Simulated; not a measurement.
A calculation on zinc-blende AlAs returned lattice constant a 5.675 Å, bulk modulus 72.1 GPa.

For reference: lattice constant a 5.649 Å (measured, static lattice: zero-point anharmonic expansion removed; as tabulated in Mejia-Rodriguez and Trickey (2018), arXiv:1807.09216); bulk modulus 75 GPa (measured, 0 K value with the zero-point phonon effect removed; as tabulated in Mejia-Rodriguez and Trickey (2018), arXiv:1807.09216).

Question: Which level of theory produced these numbers?
A) PBEsol
B) revPBE
C) LC-ωPBE
D) PBE

Answer: A, PBEsol

The others give: LC-ωPBE 5.616 Å, 89.2 GPa; revPBE 5.761 Å, 64.4 GPa; PBE 5.728 Å, 67.1 GPa.

Unless a cell is named, each level is at its own relaxed cell (LC-ωPBE 22.14, PBE 23.50, PBEsol 22.84, revPBE 23.89 Å³/atom).

The program's density-functional and Hartree–Fock values are scalar-relativistic unless marked +SOC, with PAW data made under PBE.
